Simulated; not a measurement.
# SiH− (triplet): wave-function methods side by side at distance Si1–H2 = 1.868 Å, aug-cc-pVDZ, part 2 of 2

Gaussian basis; aug-cc-pVDZ, core rule «outside noble gas», up to 5 orbitals frozen.

### Step 13. Full CI

Input file in.yaml:

```yaml
crystal:
  periodic: [false, false, false]
  atoms:
    - {symbol: Si, position_ang: [0.000000, 0.000000, 0.000000]}
    - {symbol: H, position_ang: [0.000000, 0.000000, 1.868000]}
basis:
  gaussian: {orbitals: aug-cc-pVDZ}
total_charge: -1
magnetization: {spin_polarized: false, initial_magnetization: 2}
correlation: {method: fci, electrons: outside_noble_gas}
```

The run is started by

```console
$ dft run in.yaml --threads 1 --pin off --events-out ev --progress --plain --max-ram 2393MiB
```

The program printed:

```text
Functional definition: HF
  name "HF"
  cite "Fock, Z. Phys. 61, 126 (1930) doi:10.1007/BF01340294"
  parent pbe
  exchange = exact_x
  correlation = 0
608 factors; integrals over basis functions are off by at most 2.2e-7 eV
mean field evaluation 1: about -7874.1960 eV, gradient 1.1e1 eV
mean field evaluation 2: about -7874.1962 eV, gradient 1.1e1 eV
mean field evaluation 4: about -7876.0029 eV, gradient 1.8e0 eV
mean field evaluation 8: about -7876.0392 eV, gradient 8.2e-4 eV
mean field -7876.03922850 eV, -289.4391030761 hartree, gradient 2.9e-6 eV, S^2 2.000000; 0 other end points of the search recorded, 0 dependent functions left out
mean field evaluation 16: about -7876.1271 eV, gradient 1.2e0 eV
5 core orbitals not correlated: weight in the atoms' cores, before any rotation towards them, 1.000 or more for the frozen orbitals, at most 0.000 for the correlated occupied ones
reference -7876.03922850 eV, -289.4391030761 hartree; 4, 2 occupied and 27, 29 virtual orbitals, 608 factors
state -7879.24805872 eV, -289.5570254119 hartree
Total energy: -7879.24805872 eV, -289.5570254119 hartree
```

It took 65 s on 1 thread of Arm Neoverse V1, shared host; peak memory 0.65 GiB.

From the report: 5,037,396 determinants, symmetry A2.

### Step 14. Natural occupations

Natural occupations of the FCI state about the gap (report; correlated orbitals 1 to 10): 1.934, 1.899, 0.980, 0.980, 0.066, 0.017, 0.017, 0.016, 0.015, 0.015. The count of effectively unpaired electrons, Σ n²(2 − n)², is 2.08; a single determinant of this spin has 2.

### Step 15. All levels against the top one

The yardstick is full CI for this spin, exact in this basis with these frozen cores. Rows without a time are mean-field rows or come out of runs for another level: lower rungs of the coupled-cluster runs, CASSCF and MRCISD of the multireference runs, or the Hartree-Fock search.

Differences are taken before rounding.

```
          method  energy from the lowest ROHF (meV)  from FCI (meV)    time
             ROHF                               0.0         +3208.8        
             UHF                            -135.0         +3073.8        
            RMP2                           -2417.7          +791.1        
            UMP2                           -2393.8          +815.0        
            CISD                           -2955.7          +253.2  0.87 s
           RCCSD                           -3069.5          +139.3        
           UCCSD                           -3073.1          +135.7        
        RCCSD(T)                           -3174.9           +33.9  0.78 s
        UCCSD(T)                           -3174.9           +33.9  0.81 s
         BCCD(T)                           -3175.0           +33.8   0.9 s
          RCCSDT                           -3202.7            +6.2        
          UCCSDT                           -3203.1            +5.7        
       RCCSDT(Q)                           -3207.5            +1.3   4.2 s
       UCCSDT(Q)                           -3207.8            +1.0   3.9 s
     CASSCF pair                            -542.5         +2666.3        
     NEVPT2 pair                           -2490.9          +718.0  0.48 s
     MRCISD pair                           -3021.8          +187.0        
   MRCISD+Q pair                           -3229.2           -20.4  0.84 s
  CASSCF valence                            -583.8         +2625.1        
  NEVPT2 valence                           -2460.2          +748.6  0.45 s
  MRCISD valence                           -3025.2          +183.6        
MRCISD+Q valence                           -3221.7           -12.9  0.75 s
             FCI                           -3208.8               0    65 s
```

Among the levels timed on like hardware and quicker than the yardstick, those that no quicker one beats, quickest first: NEVPT2 valence (0.45 s, +748.6 meV); NEVPT2 pair (0.48 s, +718.0 meV); MRCISD+Q valence (0.75 s, -12.9 meV); UCCSDT(Q) (3.9 s, +1.0 meV). Runs this short are mostly start-up, so their order is noise.

### Step 16. Summary of results

This closing draws on all 2 parts.

```
                         quantity                                                                                               value
          FCI from the ROHF energy                                                                                          -3.2088 eV
                    RMP2 from FCI                                                                                          +791.1 meV
                    UMP2 from FCI                                                                                          +815.0 meV
                   RCCSD from FCI                                                                                          +139.3 meV
                RCCSD(T) from FCI                                                                                           +33.9 meV
                UCCSD(T) from FCI                                                                                           +33.9 meV
               RCCSDT(Q) from FCI                                                                                            +1.3 meV
               UCCSDT(Q) from FCI                                                                                            +1.0 meV
             NEVPT2 pair from FCI                                                                                          +718.0 meV
           MRCISD+Q pair from FCI                                                                                           -20.4 meV
          NEVPT2 valence from FCI                                                                                          +748.6 meV
levels within 1 kcal/mol (43 meV)  RCCSD(T), UCCSD(T), BCCD(T), RCCSDT, UCCSDT, RCCSDT(Q), UCCSDT(Q), MRCISD+Q pair, MRCISD+Q valence
                    T1 diagnostic                                                                                               0.025
   effectively unpaired electrons                                                                                                2.08
```

What this shows: RCCSD(T) lands +33.9 meV from the yardstick (1.1 % of the correlation energy). MRCISD+Q pair, MRCISD+Q valence fall below full CI: the +Q correction isn't variational, and the cores differ from full CI's. One determinant dominates. Of the multireference levels listed MRCISD+Q valence comes nearest in total energy (-12.9 meV), which doesn't show that its space is the better one. These misses are within one basis, not against nature; the frozen cores of restricted and unrestricted runs differ, which can shift their rows.

Levels on UHF freeze UHF's core orbitals, full CI those of ROHF, so the U rows can settle a little off it for that reason alone.

With open shells the CI space here admits some higher excitations, so it is larger than plain CISD.
